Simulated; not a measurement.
# BSi2 (quartet): correlated methods under varied settings at a displaced geometry (v1), part 2 of 2

Gaussian basis; the settings change from run to run.

### 5 CCSDT on UHF/6-31G

The input, in.yaml:

```yaml
crystal:
  periodic: [false, false, false]
  atoms:
    - {symbol: Si, position_ang: [-0.015433, -0.009008, 1.976141]}
    - {symbol: B, position_ang: [-0.016266, -0.025151, 0.010487]}
    - {symbol: Si, position_ang: [0.031698, 0.034159, -1.986628]}
basis:
  gaussian: {orbitals: 6-31G}
magnetization: {spin_polarized: true, initial_magnetization: 3}
hamiltonian: {pseudopotentials: {relativity: scalar}}
correlation: {method: ccsdt, electrons: outside_noble_gas}
```

Command:

```bash
$ dft run in.yaml --threads 1 --pin off --events-out ev --progress --plain --max-ram 2393MiB
```

Standard output:

```text
Functional definition: HF
  name "HF"
  cite "Fock, Z. Phys. 61, 126 (1930) doi:10.1007/BF01340294"
  parent pbe
  exchange = exact_x
  correlation = 0
700 factors; integrals over basis functions are off by at most 1.6e-7 eV
mean field evaluation 1: about -16416.9512 eV, gradient 5.7e0 eV
mean field evaluation 2: about -16416.9558 eV, gradient 5.7e0 eV
mean field evaluation 4: about -16417.8359 eV, gradient 1.4e0 eV
mean field evaluation 8: about -16417.9901 eV, gradient 2.7e-1 eV
mean field evaluation 16: about -16418.3538 eV, gradient 1.1e-1 eV
mean field evaluation 32: about -16418.7216 eV, gradient 1.9e-2 eV
mean field evaluation 64: about -16418.1792 eV, gradient 1.3e0 eV
mean field evaluation 96: about -16418.0768 eV, gradient 2.3e-1 eV
mean field evaluation 128: about -16418.0925 eV, gradient 1.3e-1 eV
mean field evaluation 160: about -16418.6264 eV, gradient 1.5e0 eV
mean field evaluation 192: about -16418.3568 eV, gradient 1.5e-6 eV
mean field evaluation 224: about -16416.4346 eV, gradient 1.1e1 eV
mean field evaluation 256: about -16419.0581 eV, gradient 3.3e0 eV
mean field evaluation 288: about -16418.7210 eV, gradient 4.0e-2 eV
mean field evaluation 320: about -16419.4941 eV, gradient 2.2e-1 eV
mean field evaluation 352: about -16419.3323 eV, gradient 1.1e0 eV
mean field evaluation 384: about -16419.4963 eV, gradient 9.2e-2 eV
mean field evaluation 416: about -16418.0886 eV, gradient 2.3e-1 eV
mean field evaluation 448: about -16418.0878 eV, gradient 1.3e-1 eV
mean field evaluation 480: about -16418.0668 eV, gradient 5.3e-1 eV
mean field evaluation 512: about -16417.5800 eV, gradient 2.3e-1 eV
mean field evaluation 544: about -16417.9883 eV, gradient 3.4e-1 eV
mean field evaluation 576: about -16416.0297 eV, gradient 3.1e0 eV
mean field evaluation 608: about -16416.2500 eV, gradient 4.3e-2 eV
mean field evaluation 640: about -16419.4962 eV, gradient 2.2e-2 eV
mean field evaluation 672: about -16418.0892 eV, gradient 1.2e-1 eV
mean field evaluation 704: about -16418.0870 eV, gradient 1.4e-1 eV
mean field evaluation 736: about -16418.0917 eV, gradient 2.0e-1 eV
mean field evaluation 768: about -16418.0858 eV, gradient 1.5e-1 eV
mean field evaluation 800: about -16418.0287 eV, gradient 4.8e-1 eV
mean field evaluation 832: about -16417.6030 eV, gradient 1.6e-3 eV
mean field evaluation 864: about -16416.7175 eV, gradient 1.2e-4 eV
mean field evaluation 896: about -16415.9085 eV, gradient 6.8e-3 eV
mean field evaluation 928: about -16416.2486 eV, gradient 2.9e-3 eV
mean field evaluation 960: about -16416.5504 eV, gradient 5.6e-2 eV
mean field evaluation 992: about -16415.8207 eV, gradient 7.0e-1 eV
mean field evaluation 1024: about -16415.8501 eV, gradient 2.6e0 eV
mean field evaluation 1056: about -16415.7600 eV, gradient 1.4e-1 eV
mean field evaluation 1088: about -16415.5651 eV, gradient 9.8e-3 eV
mean field evaluation 1120: about -16416.1081 eV, gradient 2.3e0 eV
mean field evaluation 1152: about -16416.1049 eV, gradient 4.4e-1 eV
mean field evaluation 1184: about -16415.2174 eV, gradient 8.0e-3 eV
mean field evaluation 1216: about -16419.4960 eV, gradient 9.7e-2 eV
mean field evaluation 1248: about -16418.0330 eV, gradient 1.4e0 eV
mean field evaluation 1280: about -16418.0871 eV, gradient 1.3e-1 eV
mean field evaluation 1312: about -16417.9914 eV, gradient 1.4e-2 eV
mean field evaluation 1344: about -16418.0846 eV, gradient 2.3e-1 eV
mean field evaluation 1376: about -16418.0882 eV, gradient 1.3e-1 eV
mean field evaluation 1408: about -16416.7177 eV, gradient 7.0e-2 eV
mean field evaluation 1440: about -16416.3894 eV, gradient 2.2e0 eV
mean field evaluation 1472: about -16416.7175 eV, gradient 6.3e-3 eV
mean field evaluation 1504: about -16416.2486 eV, gradient 8.0e-4 eV
mean field evaluation 1536: about -16415.8213 eV, gradient 1.2e-1 eV
mean field evaluation 1568: about -16416.3276 eV, gradient 7.3e0 eV
mean field evaluation 1600: about -16419.4963 eV, gradient 4.8e-4 eV
mean field evaluation 1632: about -16418.5357 eV, gradient 1.1e0 eV
mean field evaluation 1664: about -16418.5390 eV, gradient 9.8e-3 eV
mean field evaluation 1696: about -16418.7195 eV, gradient 6.0e-2 eV
mean field evaluation 1728: about -16419.4953 eV, gradient 2.4e-2 eV
mean field evaluation 1760: about -16415.9616 eV, gradient 9.4e0 eV
mean field evaluation 1792: about -16416.9221 eV, gradient 9.9e-1 eV
mean field evaluation 1824: about -16418.2336 eV, gradient 3.3e0 eV
mean field evaluation 1856: about -16418.5390 eV, gradient 6.9e-4 eV
mean field -16419.49628613 eV, -603.4053589810 hartree, gradient 1.6e-6 eV, S^2 3.767932; 36 other end points of the search recorded, 0 dependent functions left out
determinant -16419.49628613 eV, -603.4053589810 hartree, with singles and doubles -16422.95850563 eV, -603.5325932008 hartree
determinant -16419.49538675 eV, -603.4053259294 hartree, with singles and doubles -16422.95795537 eV, -603.5325729791 hartree
determinant -16418.72160722 eV, -603.3768900560 hartree, with singles and doubles -16422.47453489 eV, -603.5148076041 hartree
determinant -16418.71973570 eV, -603.3768212791 hartree, with singles and doubles -16422.47338401 eV, -603.5147653101 hartree
determinant -16418.70125643 eV, -603.3761421785 hartree, with singles and doubles -16422.45761447 eV, -603.5141857902 hartree
determinant -16418.57043556 eV, -603.3713346000 hartree, with singles and doubles -16422.62790936 eV, -603.5204440121 hartree
determinant -16418.54164465 eV, -603.3702765538 hartree, with singles and doubles -16422.61582916 eV, -603.5200000727 hartree
determinant -16418.53897842 eV, -603.3701785715 hartree, with singles and doubles -16422.61785773 eV, -603.5200746215 hartree
determinant -16418.35677414 eV, -603.3634826876 hartree, with singles and doubles -16422.22168449 eV, -603.5055155233 hartree
determinant -16418.26911851 eV, -603.3602614028 hartree, with singles and doubles -16422.37491167 eV, -603.5111465183 hartree
determinant -16418.08383204 eV, -603.3534522504 hartree, with singles and doubles -16422.56318216 eV, -603.5180653314 hartree
determinant -16417.99161096 eV, -603.3500631883 hartree, with singles and doubles -16422.32798181 eV, -603.5094218778 hartree
determinant -16417.99146155 eV, -603.3500576978 hartree, with singles and doubles -16422.32748602 eV, -603.5094036579 hartree
determinant -16417.60304947 eV, -603.3357838171 hartree, with singles and doubles -16421.23510287 eV, -603.4692593175 hartree
determinant -16416.90594327 eV, -603.3101656368 hartree, with singles and doubles -16420.48119852 eV, -603.4415538435 hartree
determinant -16416.71769381 eV, -603.3032475967 hartree, with singles and doubles -16420.50662197 eV, -603.4424881381 hartree
determinant -16416.71748426 eV, -603.3032398957 hartree, with singles and doubles -16420.50635732 eV, -603.4424784125 hartree
determinant -16416.55080830 eV, -603.2971146673 hartree, with singles and doubles -16421.11946828 eV, -603.4650098246 hartree
determinant -16416.55046592 eV, -603.2971020849 hartree, with singles and doubles -16421.11922413 eV, -603.4650008523 hartree
determinant -16416.24960849 eV, -603.2860457785 hartree, with singles and doubles -16420.87363795 eV, -603.4559757269 hartree
determinant -16416.24863287 eV, -603.2860099250 hartree, with singles and doubles -16420.87674712 eV, -603.4560899866 hartree
determinant -16416.10189254 eV, -603.2806173172 hartree, with singles and doubles -16420.76065028 eV, -603.4518235065 hartree
determinant -16416.10090162 eV, -603.2805809016 hartree, with singles and doubles -16420.76119886 eV, -603.4518436663 hartree
determinant -16419.49628613 eV, -603.4053589810 hartree, with singles and doubles -16422.95795265 eV, -603.5325728792 hartree
determinant -16419.49538675 eV, -603.4053259294 hartree, with singles and doubles -16422.95733769 eV, -603.5325502797 hartree
determinant -16418.72160722 eV, -603.3768900560 hartree, with singles and doubles -16422.57976696 eV, -603.5186748112 hartree
determinant -16418.71973570 eV, -603.3768212791 hartree, with singles and doubles -16422.56306089 eV, -603.5180608746 hartree
determinant -16418.70125643 eV, -603.3761421785 hartree, with singles and doubles -16422.55738323 eV, -603.5178522246 hartree
determinant -16418.57043556 eV, -603.3713346000 hartree, with singles and doubles -16422.86367664 eV, -603.5291082998 hartree
determinant -16418.54164465 eV, -603.3702765538 hartree, with singles and doubles -16422.85521637 eV, -603.5287973906 hartree
determinant -16418.53897842 eV, -603.3701785715 hartree, with singles and doubles -16422.88591228 eV, -603.5299254444 hartree
determinant -16418.08383204 eV, -603.3534522504 hartree, with singles and doubles -16422.57272111 eV, -603.5184158810 hartree
11 core orbitals not correlated: weight in the atoms' cores, before any rotation towards them, 1.000 or more for the frozen orbitals, at most 0.000 for the correlated occupied ones
reference -16419.49628613 eV, -603.4053589810 hartree; 7, 4 occupied and 17, 20 virtual orbitals, 700 factors
second order -2.57641346 eV of doubles, -0.00000000 eV of singles
cycle   1  -3.10693917 eV  change   -5.3e-1 eV  update   9.4e-2
cycle   2  -3.54304995 eV  change   -4.4e-1 eV  update   4.8e-2
cycle   3  -3.60565761 eV  change   -6.3e-2 eV  update   2.1e-2
cycle   4  -3.61706944 eV  change   -1.1e-2 eV  update   1.1e-2
cycle   5  -3.62124017 eV  change   -4.2e-3 eV  update   4.4e-3
cycle   6  -3.62101797 eV  change    2.2e-4 eV  update   2.3e-3
cycle   7  -3.62050367 eV  change    5.1e-4 eV  update   9.8e-4
cycle   8  -3.62089988 eV  change   -4.0e-4 eV  update   5.6e-4
cycle   9  -3.62113801 eV  change   -2.4e-4 eV  update   3.6e-4
cycle  10  -3.62101401 eV  change    1.2e-4 eV  update   2.8e-4
cycle  11  -3.62102595 eV  change   -1.2e-5 eV  update   2.2e-4
cycle  12  -3.62098682 eV  change    3.9e-5 eV  update   1.7e-4
cycle  13  -3.62103737 eV  change   -5.1e-5 eV  update   1.4e-4
cycle  14  -3.62110976 eV  change   -7.2e-5 eV  update   1.1e-4
cycle  15  -3.62112319 eV  change   -1.3e-5 eV  update   9.8e-5
cycle  16  -3.62111674 eV  change    6.4e-6 eV  update   8.6e-5
cycle  17  -3.62109377 eV  change    2.3e-5 eV  update   7.9e-5
cycle  18  -3.62108391 eV  change    9.9e-6 eV  update   7.6e-5
cycle  19  -3.62108564 eV  change   -1.7e-6 eV  update   7.5e-5
cycle  20  -3.62108662 eV  change   -9.7e-7 eV  update   7.5e-5
cycle  21  -3.62108494 eV  change    1.7e-6 eV  update   7.5e-5
cycle  22  -3.62108184 eV  change    3.1e-6 eV  update   7.5e-5
cycle  23  -3.62108447 eV  change   -2.6e-6 eV  update   7.5e-5
cycle  24  -3.62108758 eV  change   -3.1e-6 eV  update   7.3e-5
cycle  25  -3.62108942 eV  change   -1.8e-6 eV  update   7.0e-5
cycle  26  -3.62109225 eV  change   -2.8e-6 eV  update   6.7e-5
cycle  27  -3.62109006 eV  change    2.2e-6 eV  update   6.3e-5
cycle  28  -3.62109143 eV  change   -1.4e-6 eV  update   5.8e-5
cycle  29  -3.62109500 eV  change   -3.6e-6 eV  update   5.1e-5
cycle  30  -3.62108861 eV  change    6.4e-6 eV  update   4.4e-5
cycle  31  -3.62108210 eV  change    6.5e-6 eV  update   3.8e-5
cycle  32  -3.62107500 eV  change    7.1e-6 eV  update   3.4e-5
cycle  33  -3.62107035 eV  change    4.6e-6 eV  update   2.9e-5
cycle  34  -3.62107313 eV  change   -2.8e-6 eV  update   2.4e-5
cycle  35  -3.62107893 eV  change   -5.8e-6 eV  update   2.1e-5
cycle  36  -3.62108152 eV  change   -2.6e-6 eV  update   1.8e-5
cycle  37  -3.62108262 eV  change   -1.1e-6 eV  update   1.7e-5
cycle  38  -3.62108187 eV  change    7.5e-7 eV  update   1.5e-5
cycle  39  -3.62107913 eV  change    2.7e-6 eV  update   1.4e-5
cycle  40  -3.62107871 eV  change    4.2e-7 eV  update   1.3e-5
cycle  41  -3.62107845 eV  change    2.6e-7 eV  update   1.3e-5
cycle  42  -3.62107900 eV  change   -5.6e-7 eV  update   1.2e-5
cycle  43  -3.62107949 eV  change   -4.8e-7 eV  update   1.2e-5
cycle  44  -3.62107972 eV  change   -2.4e-7 eV  update   1.2e-5
cycle  45  -3.62107960 eV  change    1.3e-7 eV  update   1.2e-5
cycle  46  -3.62107917 eV  change    4.3e-7 eV  update   1.2e-5
cycle  47  -3.62107890 eV  change    2.7e-7 eV  update   1.2e-5
cycle  48  -3.62107898 eV  change   -8.0e-8 eV  update   1.2e-5
cycle  49  -3.62107917 eV  change   -1.9e-7 eV  update   1.2e-5
cycle  50  -3.62107977 eV  change   -6.0e-7 eV  update   1.2e-5
cycle  51  -3.62108048 eV  change   -7.1e-7 eV  update   1.2e-5
cycle  52  -3.62108052 eV  change   -4.1e-8 eV  update   1.2e-5
cycle  53  -3.62108006 eV  change    4.6e-7 eV  update   1.1e-5
cycle  54  -3.62107925 eV  change    8.1e-7 eV  update   1.1e-5
cycle  55  -3.62107846 eV  change    7.9e-7 eV  update   1.1e-5
cycle  56  -3.62107844 eV  change    1.8e-8 eV  update   1.0e-5
cycle  57  -3.62107914 eV  change   -7.0e-7 eV  update   9.8e-6
cycle  58  -3.62107969 eV  change   -5.5e-7 eV  update   9.3e-6
cycle  59  -3.62108051 eV  change   -8.2e-7 eV  update   8.7e-6
cycle  60  -3.62108036 eV  change    1.5e-7 eV  update   8.0e-6
cycle  61  -3.62107957 eV  change    7.9e-7 eV  update   7.1e-6
cycle  62  -3.62107846 eV  change    1.1e-6 eV  update   6.3e-6
cycle  63  -3.62107801 eV  change    4.5e-7 eV  update   5.7e-6
cycle  64  -3.62107814 eV  change   -1.3e-7 eV  update   4.9e-6
cycle  65  -3.62107876 eV  change   -6.3e-7 eV  update   4.2e-6
cycle  66  -3.62107915 eV  change   -3.8e-7 eV  update   3.8e-6
cycle  67  -3.62107913 eV  change    1.4e-8 eV  update   3.4e-6
cycle  68  -3.62107890 eV  change    2.4e-7 eV  update   3.1e-6
cycle  69  -3.62107875 eV  change    1.5e-7 eV  update   2.9e-6
cycle  70  -3.62107895 eV  change   -2.0e-7 eV  update   2.7e-6
cycle  71  -3.62107905 eV  change   -1.0e-7 eV  update   2.6e-6
cycle  72  -3.62107917 eV  change   -1.2e-7 eV  update   2.5e-6
cycle  73  -3.62107915 eV  change    2.2e-8 eV  update   2.5e-6
cycle  74  -3.62107909 eV  change    6.0e-8 eV  update   2.5e-6
cycle  75  -3.62107906 eV  change    2.9e-8 eV  update   2.5e-6
cycle  76  -3.62107907 eV  change   -8.6e-9 eV  update   2.5e-6
cycle  77  -3.62107908 eV  change   -1.6e-8 eV  update   2.5e-6
cycle  78  -3.62107911 eV  change   -2.5e-8 eV  update   2.5e-6
cycle  79  -3.62107916 eV  change   -5.1e-8 eV  update   2.5e-6
cycle  80  -3.62107907 eV  change    9.2e-8 eV  update   2.5e-6
cycle  81  -3.62107897 eV  change    9.6e-8 eV  update   2.5e-6
cycle  82  -3.62107898 eV  change   -6.7e-9 eV  update   2.4e-6
cycle  83  -3.62107901 eV  change   -3.6e-8 eV  update   2.4e-6
cycle  84  -3.62107915 eV  change   -1.3e-7 eV  update   2.4e-6
cycle  85  -3.62107971 eV  change   -5.7e-7 eV  update   2.2e-6
cycle  86  -3.62107979 eV  change   -7.6e-8 eV  update   1.9e-6
cycle  87  -3.62107930 eV  change    4.9e-7 eV  update   1.5e-6
cycle  88  -3.62107878 eV  change    5.2e-7 eV  update   1.1e-6
Total energy: -16423.11736491 eV, -603.5384311718 hartree
Relativity: scalar
```

It took 34 s on 1 thread of Intel Xeon Platinum 8488C, shared host.

From the report: ⟨S²⟩ of the determinant 3.768 (pure quartet: 3.75); correlation -3.6211 eV; T1 0.029; largest double amplitude 0.11.

### 6 All runs side by side

| level | correlated | functions | energy (eV) | time |
| --- | --- | --- | --- | --- |
| CCSD/cc-pVDZ (on r2SCAN orbitals) | valence | 50 | -16397.6510 | 14 s |
| BCCD(T)/6-31G* (on PBE0 orbitals) | valence | 53 | -16396.5102 | 36 s |
| CISD/6-31++G** | outside noble gas | 65 | -16395.9062 | 34 s |
| CCSDT on UHF/6-31G (relativity set) | outside noble gas | 35 | -16423.1174 | 34 s |

### 7 Results

The summary covers parts 1 to 2.

| quantity | value |
| --- | --- |
| runs | 4 |
| quickest | CCSD/cc-pVDZ (on r2SCAN orbitals), 14 s |
| slowest | BCCD(T)/6-31G* (on PBE0 orbitals), 36 s |

What this shows: Total energies in different bases, with other cores or another treatment of relativity can't be set against each other. BCCD(T)/6-31G* (on PBE0 orbitals) took 3 times as long as CCSD/cc-pVDZ (on r2SCAN orbitals); the jobs differ in more than the method.
